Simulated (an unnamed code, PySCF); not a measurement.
For zinc-blende InSb, PBE (unnamed code, PAW) gives:

| Property | Value |
|---|---|
| lattice parameter a | 6.635 Å |
| bulk modulus | 36.7 GPa |
| cohesive energy | 2.63 eV/atom |

Problem. What does MP2 (PySCF, GTH pseudopotentials, Gaussian basis, In 4d shell left out of the correlation) give for the same quantities?

Solution. 
- lattice constant a: 6.567 Å (shrinks by 1.0 %)
- bulk modulus: 46.1 GPa (increases by 26 %)
- cohesive energy: 3.02 eV/atom (grows by 0.39 eV/atom)

For comparison: lattice constant a 6.468 Å (measured, static lattice: zero-point anharmonic expansion removed; as tabulated in Mejia-Rodriguez and Trickey (2018), arXiv:1807.09216); bulk modulus 46.1 GPa (measured, 0 K value with the zero-point phonon effect removed; as tabulated in Mejia-Rodriguez and Trickey (2018), arXiv:1807.09216).

Changes are worked out from the printed values.

Unless a cell is named, each level is at its own relaxed cell (PBE 36.51, MP2 35.40 Å³/atom).

Levels without +SOC leave out spin–orbit coupling, which shifts energies and cells of such heavy elements.

The unnamed code's density-functional and Hartree–Fock values are scalar-relativistic unless marked +SOC, with PAW data made under PBE.
